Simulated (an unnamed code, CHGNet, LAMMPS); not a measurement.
## How well does each level of theory give the elastic constant C11 of graphite?

Reference value: 1109 ± 16 GPa (measured, temperature not stated, no zero-point or thermal correction; as tabulated in Savini et al. (2010), arXiv:1008.3639).

What do LCBOP C.lcbop, CHGNet 0.3.0, LDA, PBEsol, r²SCAN give, and how far is each from the reference?


| level (code) | value (GPa) | cell (Å³/atom) | difference (%) |
|---|---|---|---|
| LCBOP C.lcbop (LAMMPS) | 991 | 8.76 | -10.6 |
| CHGNet 0.3.0 | 843 | 10.13 | -24 |
| LDA (unnamed code) | 1096 | 8.61 | -1.2 |
| PBEsol (unnamed code) | 978 | 9.53 | -11.8 |
| r²SCAN (unnamed code) | 1046 | 9.22 | -5.7 |

The reference's temperature isn't stated, so close values are not ranked against it.

The reference isn't brought to a static lattice, while the calculations are for one, so the differences are not the levels' errors alone. A static lattice is as a rule stiffer than a warm one, by over a tenth in soft solids.  CHGNet 0.3.0: the structure is the same stacking of layers as at the other levels, but with the layers further apart, which by itself lowers C11, since the stiff sheets are spread over a larger cross-section. LDA: LDA has no dispersion term either, though it tends to give short spacings of layers, chains or molecules. PBEsol, r²SCAN: the cell comes from a level without a dispersion term, which matters for the spacing of layers, chains or molecules. Each level is taken at its own relaxed cell. Cutoffs differ between the levels. The unnamed code's density-functional and Hartree–Fock values are scalar-relativistic unless marked +SOC, with PAW data made under PBE.

Empirical potentials (LCBOP C.lcbop) are fitted to chosen data: where that held the value shown, agreement is built in, and what lay outside the fit can be far off. Machine-learned potentials (CHGNet 0.3.0) are trained on DFT data: a solid inside that data is no test of them.

Differences are worked out from the printed values.

The unnamed code is a first-principles code.
